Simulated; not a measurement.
We consider fcc Ir, described by PBEsol+SOC (plane waves, PAW).

Settings: plane-wave cutoff 520 eV, 24×24×24 k mesh, Fermi–Dirac smearing 0.05 eV, PAW data made under PBE.

Pressure at four volumes; x = ln(V/14.073 Å³). One pressure is withheld.

| V (Å³/atom) | x | P (GPa) |
|---|---|---|
| 13.228 | -0.0619 | 27.46 |
| 14.073 | 0.0000 | -0.02 |
| 14.636 | 0.0392 | -13.49 |
| 14.917 | 0.0582 | ? |

Problem. Pass a parabola P(x) through the three rows shown, estimate the bulk modulus and its pressure derivative near zero pressure, and predict the withheld pressure.

Solution. Slopes between the rows: (-0.02 − (27.46))/(0.0000 − (-0.0619)) = -443.94 and (-13.49 − (-0.02))/(0.0392 − (0.0000)) = -343.62 GPa. Their difference over the span 0.1011 is c = 100.32/0.1011 = 992.3 GPa, so P(x) = 27.46 + (-443.94)(x − (-0.0619)) + 992.3 (x − (-0.0619))(x − (0.0000)). At the middle row B = −dP/dx = −[-443.94 + 992.3 × 0.0619] = 382.5 GPa, and B′ = dB/dP = 2c/B = 5.2. At x = 0.0582 the parabola gives -18.92 GPa; the run gives -19.08 GPa. The Birch–Murnaghan fit to the energies at all volumes has B0 = 380 GPa and B′ = 5.1.

Measured, for comparison: bulk modulus 365 GPa (corrected for temperature and zero-point phonon effects; as tabulated in Levämäki et al. (2014), arXiv:1402.3671). Computed less measured: bulk modulus +4.1 %.

The program is a quantum-chemistry and plane-wave code.
